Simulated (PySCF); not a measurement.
**HF/cc-pVTZ run of S2O (Disulfur monoxide)**

Aim: the vertical ionisation energy of S2O (Disulfur monoxide) at HF/cc-pVTZ, from 2 runs. The job is set up through a Python script.

The results are computed with PySCF 2.14.0.

**What was measured.**

From NIST CCCBDB, for the gas: dipole moment 1.47 D.

The results are compared with them further down.

## (1) Starting point

S2O has 3 atoms, charge 0, and is taken as a singlet. SMILES: `O=S=S`. The coordinates come from a PBE0-D4/def2-TZVP relaxation.

Bond lengths: O1–S2 1.453 Å, S2–S3 1.880 Å. Angles: O1–S2–S3 117.8°.

## (2) A single-point energy at HF/cc-pVTZ

job.py

```python
# Disulfur monoxide
from pyscf import gto, scf

system = gto.Mole()
system.atom = 'O 0.451630 1.204020 0.493170; S 0.529120 -0.205510 0.148940; S -0.980740 -0.998510 -0.642110'
system.spin = 0
system.max_memory = 1860
system.verbose = 4
system.basis = 'cc-pvtz'
system.build()

mf = scf.RHF(system)
mf.conv_tol = 1e-10
mf.kernel()
if not mf.converged:
    mf = mf.newton().run(mf.mo_coeff, mf.mo_occ)

e_final = mf.e_tot
print('E(%s) = %.9f' % ('HF', e_final))
```

Command:

```bash
$ OMP_NUM_THREADS=1 python job.py
```

What it wrote:

```text
PySCF version 2.14.0

[INPUT] num. atoms = 3
[INPUT] num. electrons = 40
[INPUT] charge = 0
[INPUT] spin (= nelec alpha-beta = 2S) = 0
[INPUT] symmetry False subgroup None
[INPUT] Mole.unit = angstrom
[INPUT] Symbol           X                Y                Z      unit          X                Y                Z       unit  Magmom
[INPUT]  1 O      0.451630000000   1.204020000000   0.493170000000 AA    0.853457009637   2.275268048499   0.931956232852 Bohr   0.0
[INPUT]  2 S      0.529120000000  -0.205510000000   0.148940000000 AA    0.999891887030  -0.388357615859   0.281455808993 Bohr   0.0
[INPUT]  3 S     -0.980740000000  -0.998510000000  -0.642110000000 AA   -1.853329999406  -1.886910432639  -1.213412041844 Bohr   0.0

nuclear repulsion = 142.34172430843
number of shells = 27
number of NR pGTOs = 160
number of NR cGTOs = 98
basis = cc-pvtz
ecp = {}

******** <class 'pyscf.scf.hf.RHF'> ********
method = RHF
initial guess = minao
damping factor = 0
level_shift factor = 0
DIIS = <class 'pyscf.scf.diis.CDIIS'>
diis_start_cycle = 1
diis_space = 8
diis_damp = 0
SCF conv_tol = 1e-10
SCF conv_tol_grad = None
SCF max_cycles = 50
direct_scf = True
direct_scf_tol = 1e-13
Set gradient conv threshold to 1e-05
Initial guess from minao.
init E= -870.530986298248
  HOMO = -0.285506536445171  LUMO = -0.135085114327731  gap/eV = 4.09318
cycle= 1 E= -869.832268570304  delta_E= 0.699  |g|= 0.65  |ddm|= 1.89
  HOMO = -0.419944022989832  LUMO = -0.0638947621637413  gap/eV = 9.68859
cycle= 2 E= -869.866639852147  delta_E= -0.0344  |g|= 0.579  |ddm|= 0.673
  HOMO = -0.404521081889156  LUMO = -0.0356221391113198  gap/eV = 10.03825
cycle= 3 E= -869.930035218645  delta_E= -0.0634  |g|= 0.0685  |ddm|= 0.281
  HOMO = -0.40422224920599  LUMO = -0.0211900864427861  gap/eV = 10.42284
cycle= 4 E= -869.931373002139  delta_E= -0.00134  |g|= 0.0329  |ddm|= 0.066
  HOMO = -0.402115875989342  LUMO = -0.0216921921466433  gap/eV = 10.35186
cycle= 5 E= -869.931771070714  delta_E= -0.000398  |g|= 0.00815  |ddm|= 0.0422
  HOMO = -0.404279616930131  LUMO = -0.022023424484086  gap/eV = 10.40172
cycle= 6 E= -869.931816559707  delta_E= -4.55e-05  |g|= 0.00343  |ddm|= 0.0122
  HOMO = -0.403987762861611  LUMO = -0.0218491592624783  gap/eV = 10.39852
cycle= 7 E= -869.931829089464  delta_E= -1.25e-05  |g|= 0.00149  |ddm|= 0.00799
  HOMO = -0.403984273715572  LUMO = -0.0218024795633145  gap/eV = 10.39970
cycle= 8 E= -869.93183190124  delta_E= -2.81e-06  |g|= 0.000669  |ddm|= 0.00392
  HOMO = -0.403875211201445  LUMO = -0.0217554390212111  gap/eV = 10.39801
cycle= 9 E= -869.931832547771  delta_E= -6.47e-07  |g|= 0.000293  |ddm|= 0.00191
  HOMO = -0.403830304471619  LUMO = -0.021755591115161  gap/eV = 10.39678
cycle= 10 E= -869.931832709693  delta_E= -1.62e-07  |g|= 0.000101  |ddm|= 0.00105
  HOMO = -0.403811742017982  LUMO = -0.0217550205125185  gap/eV = 10.39629
cycle= 11 E= -869.931832728757  delta_E= -1.91e-08  |g|= 1.83e-05  |ddm|= 0.000443
  HOMO = -0.403811901898253  LUMO = -0.0217548083529984  gap/eV = 10.39630
cycle= 12 E= -869.93183272904  delta_E= -2.84e-10  |g|= 6.83e-06  |ddm|= 3.77e-05
  HOMO = -0.403811627672189  LUMO = -0.0217543271527116  gap/eV = 10.39631
cycle= 13 E= -869.931832729072  delta_E= -3.12e-11  |g|= 2.59e-06  |ddm|= 1.21e-05
  HOMO = -0.40381199733099  LUMO = -0.021754481977645  gap/eV = 10.39631
Extra cycle  E= -869.931832729075  delta_E= -3.18e-12  |g|= 1.98e-06  |ddm|= 2.92e-06
converged SCF energy = -869.931832729075
E(HF) = -869.931832729
```

It took 2.4 s on 1 thread of Arm Neoverse V1, shared host; peak memory 0.19 GiB.

## (3) The doublet cation

calc.py

```python
from pyscf import gto

molecule = gto.M(
    atom='O 0.451630 1.204020 0.493170; S 0.529120 -0.205510 0.148940; S -0.980740 -0.998510 -0.642110',
    verbose=3,
    charge=1,
    max_memory=1860,
    basis='cc-pvtz',
    spin=1,
)

calc0 = molecule.UHF()
calc0.conv_tol = 1e-10
calc0.kernel()
if not calc0.converged:
    calc0 = calc0.newton().run(calc0.mo_coeff, calc0.mo_occ)

etot = calc0.e_tot
print('Final energy', etot)
```

Command:

```bash
$ OMP_NUM_THREADS=1 python calc.py
```

What it wrote:

```text
converged SCF energy = -869.582907874948  <S^2> = 0.77902653  2S+1 = 2.0288189
Final energy -869.582907874948
```

Run time: 5.1 s. Hardware: 1 thread of Arm Neoverse V1, shared host; peak memory 0.21 GiB.

## (4) Outcome

Level: HF/cc-pVTZ.

| quantity | value |
| --- | --- |
| singlet S2O: total energy | -869.93183 Eh |
| singlet S2O: dipole moment | 1.85 D |
| singlet S2O: HOMO energy | -10.99 eV |
| singlet S2O: LUMO energy | -0.59 eV |
| singlet S2O: HOMO–LUMO gap | 10.40 eV |
| doublet cation: total energy | -869.58291 Eh |
| doublet cation: HOMO energy (highest over α and β) | -18.64 eV |
| doublet cation: LUMO energy (lowest over α and β) | -8.15 eV |
| doublet cation: ⟨S²⟩ | 0.779 |
| vertical ionisation energy (to the doublet cation) | 9.495 eV |

In words: The vertical ionisation energy comes to 9.49 eV (916 kJ/mol). −ε(HOMO) before ionisation, 10.99 eV, is 1.49 eV above this ionisation energy. At HF/cc-pVTZ: Experiment gives 1.47 D for the dipole moment (NIST CCCBDB), so the computed value is 0.38 D (26 %) too high.
